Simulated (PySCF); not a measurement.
PySCF input file for C2H4, SMILES C=C, M06-2X/def2-TZVPD. Geometry: B3LYP-D3(BJ)/def2-TZVP.

```python
import numpy as np
from pyscf import gto, scf, dft, lo
from pyscf.data import radii
from pyscf.prop.polarizability import rks as pol

mol = gto.M(
    atom='''
    C     0.00000000   -0.00000000   -0.66229739
    C     0.00000000    0.00000000    0.66229739
    H     0.00000000   -0.92137704   -1.23201841
    H     0.00000000    0.92137705   -1.23201841
    H     0.00000000    0.92137704    1.23201841
    H     0.00000000   -0.92137705    1.23201841
    ''',
    basis='def2-TZVPD',
    charge=0,
    spin=0,
    symmetry=True,
    max_memory=1600,
    verbose=4,
)
mf = dft.RKS(mol, xc='m06-2x').density_fit(auxbasis='def2-universal-jkfit')
mf.grids.level = 4
mf.conv_tol = 1e-10
mf.max_cycle = 100
mf.kernel()
mf.analyze()

# [left out here: the lines that compute and print the populations, bond orders and multipoles]
```

Log of the run:

```
PySCF version 2.14.0

[INPUT] verbose = 4
[INPUT] num. atoms = 6
[INPUT] num. electrons = 16
[INPUT] charge = 0
[INPUT] spin (= nelec alpha-beta = 2S) = 0
[INPUT] symmetry True subgroup None
[INPUT] Mole.unit = angstrom
[INPUT] Symbol           X                Y                Z      unit          X                Y                Z       unit  Magmom
[INPUT]  1 C      0.000000000000   0.000000000000  -0.662297390000 AA    0.000000000000   0.000000000000  -1.251560680114 Bohr   0.0
[INPUT]  2 C      0.000000000000   0.000000000000   0.662297390000 AA    0.000000000000   0.000000000000   1.251560680114 Bohr   0.0
[INPUT]  3 H      0.000000000000  -0.921377040000  -1.232018410000 AA    0.000000000000  -1.741150263062  -2.328177375322 Bohr   0.0
[INPUT]  4 H      0.000000000000   0.921377050000  -1.232018410000 AA    0.000000000000   1.741150281960  -2.328177375322 Bohr   0.0
[INPUT]  5 H      0.000000000000   0.921377040000   1.232018410000 AA    0.000000000000   1.741150263062   2.328177375322 Bohr   0.0
[INPUT]  6 H      0.000000000000  -0.921377050000   1.232018410000 AA    0.000000000000  -1.741150281960   2.328177375322 Bohr   0.0

nuclear repulsion = 33.4827040708005
point group symmetry = D2h
symmetry origin: [0. 0. 0.]
symmetry axis x: [1. 0. 0.]
symmetry axis y: [0.00000000e+00 1.00000000e+00 3.10355987e-09]
symmetry axis z: [ 0.00000000e+00 -3.10355987e-09  1.00000000e+00]
num. orbitals of irrep Ag = 24
num. orbitals of irrep B1g = 6
num. orbitals of irrep B2g = 10
num. orbitals of irrep B3g = 15
num. orbitals of irrep Au = 6
num. orbitals of irrep B1u = 24
num. orbitals of irrep B2u = 15
num. orbitals of irrep B3u = 10
number of shells = 46
number of NR pGTOs = 148
number of NR cGTOs = 110
basis = def2-TZVPD
ecp = {}


******** <class 'pyscf.df.df_jk.DFSymAdaptedRKS'> ********
method = DFSymAdaptedRKS
initial guess = minao
damping factor = 0
level_shift factor = 0
DIIS = <class 'pyscf.scf.diis.CDIIS'>
diis_start_cycle = 1
diis_space = 8
diis_damp = 0
SCF conv_tol = 1e-10
SCF conv_tol_grad = None
SCF max_cycles = 100
direct_scf = False
XC library pyscf.dft.libxc version 7.1.2
    S. Lehtola, C. Steigemann, M. J. T. Oliveira, and M. A. L. Marques,  SoftwareX 7, 1–5 (2018)
XC functionals = m06-2x
    Y. Zhao and D. G. Truhlar,  Theor. Chem. Acc. 120, 215 (2008)
    Y. Zhao and D. G. Truhlar,  Theor. Chem. Acc. 120, 215 (2008)
radial grids:
    Treutler-Ahlrichs [JCP 102, 346 (1995); DOI:10.1063/1.469408] (M4) radial grids

becke partition: Becke, JCP 88, 2547 (1988); DOI:10.1063/1.454033
pruning grids: <function nwchem_prune>
grids dens level: 4
symmetrized grids: True
atomic radii adjust function: <function treutler_atomic_radii_adjust>
small_rho_cutoff = 0
Freeze 0 electrons in irreps []
    16 free electrons in irreps Ag B1g B2g B3g Au B1u B2u B3u
Set gradient conv threshold to 1e-05
Initial guess from minao.
tot grids = 120048
******** <class 'pyscf.df.df.DF'> ********
auxbasis = def2-universal-jkfit
init E= -78.6394775414084
HOMO (B3u) = -0.320769340211139  LUMO (B2g) = -0.0469599042919636  gap/eV = 7.45073
cycle= 1 E= -78.560217108234  delta_E= 0.0793  |g|= 0.215  |ddm|= 1.57
HOMO (B3u) = -0.300642109078672  LUMO (Ag) = 0.0324839837960482  gap/eV = 9.06482
cycle= 2 E= -78.566476155118  delta_E= -0.00626  |g|= 0.149  |ddm|= 0.35
HOMO (B3u) = -0.34073708427937  LUMO (Ag) = 0.0296705955722665  gap/eV = 10.07931
cycle= 3 E= -78.5721091031546  delta_E= -0.00563  |g|= 0.0178  |ddm|= 0.111
HOMO (B3u) = -0.33634923201195  LUMO (Ag) = 0.0300108141658235  gap/eV = 9.96916
cycle= 4 E= -78.572192029327  delta_E= -8.29e-05  |g|= 0.00131  |ddm|= 0.0163
HOMO (B3u) = -0.33626461764375  LUMO (Ag) = 0.0299832419747297  gap/eV = 9.96611
cycle= 5 E= -78.5721925068324  delta_E= -4.78e-07  |g|= 0.000199  |ddm|= 0.00291
HOMO (B3u) = -0.336230746073881  LUMO (Ag) = 0.0299815976723252  gap/eV = 9.96515
cycle= 6 E= -78.5721925207658  delta_E= -1.39e-08  |g|= 2.33e-05  |ddm|= 0.000323
HOMO (B3u) = -0.336233138916629  LUMO (Ag) = 0.0299810396807842  gap/eV = 9.96520
cycle= 7 E= -78.5721925211116  delta_E= -3.46e-10  |g|= 2.52e-06  |ddm|= 6.74e-05
HOMO (B3u) = -0.336233094201206  LUMO (Ag) = 0.0299810166430952  gap/eV = 9.96519
cycle= 8 E= -78.5721925211154  delta_E= -3.81e-12  |g|= 1.7e-07  |ddm|= 9.49e-06
HOMO (B3u) = -0.336233111898155  LUMO (Ag) = 0.0299810139596346  gap/eV = 9.96519
Extra cycle  E= -78.5721925211158  delta_E= -4.55e-13  |g|= 6.11e-08  |ddm|= 1e-06
converged SCF energy = -78.5721925211158
**** SCF Summaries ****
Total Energy =                         -78.572192521115824
Nuclear Repulsion Energy =              33.482704070800516
One-electron Energy =                 -170.501438789557056
Two-electron Energy =                   58.446542197640724
Two-electron Coulomb Energy =           70.705944941188420
DFT Exchange-Correlation Energy =      -12.259402743547692
HOMO-LUMO gap [eV] =                     9.965193944693176
Wave-function symmetry = Ag
[...]
MO #59 (B3g #8), energy= 1.28132881169717 occ= 0
MO #60 (B1u #14), energy= 1.42253243376684 occ= 0
MO #61 (B3u #6), energy= 1.52553823033406 occ= 0
MO #62 (Ag #15), energy= 1.63970008906558 occ= 0
MO #63 (B2u #9), energy= 1.77655384145671 occ= 0
MO #64 (B2g #6), energy= 1.80965151083555 occ= 0
MO #65 (B1g #4), energy= 1.83122540435399 occ= 0
MO #66 (B2u #10), energy= 1.86006577989607 occ= 0
MO #67 (B1u #15), energy= 1.87945534247953 occ= 0
MO #68 (B3g #9), energy= 1.89879428832967 occ= 0
MO #69 (B3u #7), energy= 1.93060469503726 occ= 0
MO #70 (B2g #7), energy= 1.96658050015588 occ= 0
MO #71 (B1u #16), energy= 1.99659583831482 occ= 0
MO #72 (Ag #16), energy= 2.00551007826138 occ= 0
MO #73 (Ag #17), energy= 2.2130449918164 occ= 0
MO #74 (Au #4), energy= 2.24599094457509 occ= 0
MO #75 (B3g #10), energy= 2.3899789184139 occ= 0
MO #76 (Ag #18), energy= 2.40682845169426 occ= 0
MO #77 (B1u #17), energy= 2.43224195128565 occ= 0
MO #78 (B2u #11), energy= 2.44017963417465 occ= 0
MO #79 (B2u #12), energy= 2.50660965767619 occ= 0
MO #80 (B3u #8), energy= 2.61945207435743 occ= 0
MO #81 (Ag #19), energy= 2.70746763701551 occ= 0
MO #82 (B1u #18), energy= 2.72368814824568 occ= 0
MO #83 (B3g #11), energy= 2.76987164184603 occ= 0
MO #84 (Ag #20), energy= 2.90643995058458 occ= 0
MO #85 (B1g #5), energy= 2.9224968332291 occ= 0
MO #86 (B3u #9), energy= 2.94881921000293 occ= 0
MO #87 (B1u #19), energy= 2.97732705090329 occ= 0
MO #88 (B3g #12), energy= 3.02982468330725 occ= 0
MO #89 (B2g #8), energy= 3.11058731750413 occ= 0
MO #90 (B1g #6), energy= 3.21141804654651 occ= 0
MO #91 (B2u #13), energy= 3.21216768414254 occ= 0
MO #92 (Au #5), energy= 3.22126092291382 occ= 0
MO #93 (Ag #21), energy= 3.30482419464595 occ= 0
MO #94 (B2g #9), energy= 3.38346685396478 occ= 0
MO #95 (B3g #13), energy= 3.39235759975292 occ= 0
MO #96 (B3u #10), energy= 3.45606290419611 occ= 0
MO #97 (B1u #20), energy= 3.5000283207421 occ= 0
MO #98 (B2u #14), energy= 3.53640681202868 occ= 0
MO #99 (Au #6), energy= 3.7080629527798 occ= 0
MO #100 (B1u #21), energy= 3.73192870652869 occ= 0
MO #101 (Ag #22), energy= 4.15653262503839 occ= 0
MO #102 (B3g #14), energy= 4.26658379317982 occ= 0
MO #103 (B2u #15), energy= 4.28672365759543 occ= 0
MO #104 (B2g #10), energy= 4.34995149226177 occ= 0
MO #105 (Ag #23), energy= 4.50146677981231 occ= 0
MO #106 (B1u #22), energy= 4.59434249124398 occ= 0
MO #107 (B3g #15), energy= 4.63520979534568 occ= 0
MO #108 (B1u #23), energy= 5.06793278357504 occ= 0
MO #109 (Ag #24), energy= 22.2900501422893 occ= 0
MO #110 (B1u #24), energy= 22.8664643947856 occ= 0
 ** Mulliken pop on meta-lowdin orthogonal AOs  **
 ** Mulliken pop  **
pop of  0 C 1s            1.99995
pop of  0 C 2s            1.01737
pop of  0 C 3s            0.00344
pop of  0 C 4s            0.00060
pop of  0 C 5s            0.00021
pop of  0 C 6s            0.00011
pop of  0 C 2px           0.99513
pop of  0 C 2py           1.11695
pop of  0 C 2pz           1.08299
pop of  0 C 3px           0.00160
pop of  0 C 3py           0.00348
pop of  0 C 3pz           0.00406
pop of  0 C 4px           0.00024
pop of  0 C 4py           0.00015
pop of  0 C 4pz           0.00107
pop of  0 C 3dxy          0.00000
pop of  0 C 3dyz          0.00084
pop of  0 C 3dz^2         0.00229
pop of  0 C 3dxz          0.00097
pop of  0 C 3dx2-y2       0.00161
pop of  0 C 4dxy          0.00000
pop of  0 C 4dyz          0.00081
pop of  0 C 4dz^2         0.00003
pop of  0 C 4dxz          0.00001
pop of  0 C 4dx2-y2       0.00009
pop of  0 C 5dxy          0.00000
pop of  0 C 5dyz          0.00004
pop of  0 C 5dz^2         0.00024
pop of  0 C 5dxz          0.00006
pop of  0 C 5dx2-y2       0.00012
pop of  0 C 4f-3          0.00028
pop of  0 C 4f-2          0.00000
pop of  0 C 4f-1          0.00024
pop of  0 C 4f+0          0.00090
pop of  0 C 4f+1          0.00005
pop of  0 C 4f+2          0.00061
pop of  0 C 4f+3          0.00010
pop of  1 C 1s            1.99995
pop of  1 C 2s            1.01737
pop of  1 C 3s            0.00344
pop of  1 C 4s            0.00060
pop of  1 C 5s            0.00021
pop of  1 C 6s            0.00011
pop of  1 C 2px           0.99513
pop of  1 C 2py           1.11695
pop of  1 C 2pz           1.08299
pop of  1 C 3px           0.00160
pop of  1 C 3py           0.00348
pop of  1 C 3pz           0.00406
pop of  1 C 4px           0.00024
pop of  1 C 4py           0.00015
pop of  1 C 4pz           0.00107
pop of  1 C 3dxy          0.00000
pop of  1 C 3dyz          0.00084
pop of  1 C 3dz^2         0.00229
pop of  1 C 3dxz          0.00097
pop of  1 C 3dx2-y2       0.00161
pop of  1 C 4dxy          0.00000
pop of  1 C 4dyz          0.00081
pop of  1 C 4dz^2         0.00003
pop of  1 C 4dxz          0.00001
pop of  1 C 4dx2-y2       0.00009
pop of  1 C 5dxy          0.00000
pop of  1 C 5dyz          0.00004
pop of  1 C 5dz^2         0.00024
pop of  1 C 5dxz          0.00006
pop of  1 C 5dx2-y2       0.00012
pop of  1 C 4f-3          0.00028
pop of  1 C 4f-2          0.00000
pop of  1 C 4f-1          0.00024
pop of  1 C 4f+0          0.00090
pop of  1 C 4f+1          0.00005
pop of  1 C 4f+2          0.00061
pop of  1 C 4f+3          0.00010
pop of  2 H 1s            0.87109
pop of  2 H 2s            0.00450
pop of  2 H 3s            0.00256
pop of  2 H 2px           0.00055
pop of  2 H 2py           0.00074
pop of  2 H 2pz           0.00070
pop of  2 H 3px           0.00036
pop of  2 H 3py           0.00040
pop of  2 H 3pz           0.00076
pop of  3 H 1s            0.87109
pop of  3 H 2s            0.00450
pop of  3 H 3s            0.00256
pop of  3 H 2px           0.00055
pop of  3 H 2py           0.00074
pop of  3 H 2pz           0.00070
pop of  3 H 3px           0.00036
pop of  3 H 3py           0.00040
pop of  3 H 3pz           0.00076
pop of  4 H 1s            0.87109
pop of  4 H 2s            0.00450
pop of  4 H 3s            0.00256
pop of  4 H 2px           0.00055
pop of  4 H 2py           0.00074
pop of  4 H 2pz           0.00070
pop of  4 H 3px           0.00036
pop of  4 H 3py           0.00040
pop of  4 H 3pz           0.00076
pop of  5 H 1s            0.87109
pop of  5 H 2s            0.00450
pop of  5 H 3s            0.00256
pop of  5 H 2px           0.00055
pop of  5 H 2py           0.00074
pop of  5 H 2pz           0.00070
pop of  5 H 3px           0.00036
pop of  5 H 3py           0.00040
pop of  5 H 3pz           0.00076
 [note: PySCF takes these on meta-Lowdin orbitals]
 ** Mulliken atomic charges  **
charge of    0C =     -0.23665
charge of    1C =     -0.23665
charge of    2H =      0.11833
charge of    3H =      0.11833
charge of    4H =      0.11833
charge of    5H =      0.11833
Dipole moment(X, Y, Z, Debye):  0.00000,  0.00000, -0.00000
Mulliken charges [-0.3017 -0.3017  0.1509  0.1509  0.1509  0.1509] spin [0. 0. 0. 0. 0. 0.]
lowdin charges [-0.0895 -0.0895  0.0448  0.0448  0.0448  0.0448] spin [0. 0. 0. 0. 0. 0.]
meta_lowdin charges [-0.2367 -0.2367  0.1183  0.1183  0.1183  0.1183] spin [0. 0. 0. 0. 0. 0.]
IAO charges [-0.2998 -0.2998  0.1499  0.1499  0.1499  0.1499] spin [0. 0. 0. 0. 0. 0.]
bond order C1-C2: Mayer 1.785, Wiberg (Lowdin) 2.262
bond order C1-H3: Mayer 0.998, Wiberg (Lowdin) 0.912
bond order C2-H3: Mayer -0.000, Wiberg (Lowdin) 0.262
bond order C1-H4: Mayer 0.998, Wiberg (Lowdin) 0.912
bond order C2-H4: Mayer -0.000, Wiberg (Lowdin) 0.262
bond order H3-H4: Mayer 0.004, Wiberg (Lowdin) 0.123
bond order C1-H5: Mayer -0.000, Wiberg (Lowdin) 0.262
bond order C2-H5: Mayer 0.998, Wiberg (Lowdin) 0.912
bond order C1-H6: Mayer -0.000, Wiberg (Lowdin) 0.262
bond order C2-H6: Mayer 0.998, Wiberg (Lowdin) 0.912
bond order H5-H6: Mayer 0.004, Wiberg (Lowdin) 0.123
dipole / D [ 0. -0.  0.] traceless quadrupole (Buckingham) / D A [[-3.3961  0.      0.    ]
 [ 0.      1.5959 -0.    ]
 [ 0.     -0.      1.8002]]
ESP charges [-0.3639 -0.3639  0.1819  0.1819  0.1819  0.1819]
Isotropic polarizability 27.0492941932
Polarizability anisotropy 11.5629182469
```

Self-consistency was reached.
